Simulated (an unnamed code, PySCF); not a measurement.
# Zinc-blende GaP, lattice parameter a

Reference value: 5.439 Å (measured, static lattice: zero-point anharmonic expansion removed; as tabulated in Mejia-Rodriguez and Trickey (2018), arXiv:1807.09216).

Task: Which of these levels comes closest to the reference?
A. PBE (unnamed code)
B. Hartree–Fock (unnamed code)

Result: A, PBE (unnamed code)

| level (code) | value (Å) | error (%) |
|---|---|---|
| PBE (unnamed code) | 5.506 | +1.23 |
| Hartree–Fock (unnamed code) | 5.548 | +2.00 |
| CCSD(T) (PySCF) | 5.520 ± 0.02 | +1.49 |

PBE (+1.23 %) comes nearer than Hartree–Fock (+2.00 %). CCSD(T) is left out of the ranking, since its bar of 0.02 Å is wider than its distance from PBE. Its Ga 3d shell was left out of the correlation, which can also shift the lattice parameter. No level lands within 1 %.

A ± on a computed value is a rough bar: the spread of its extrapolation, a floor set from checks against published values, or a statistical error. Cutoffs and k meshes differ between the levels. The unnamed code's density-functional and Hartree–Fock values are scalar-relativistic unless marked +SOC, with PAW data made under PBE.

Differences are worked out from the printed values.
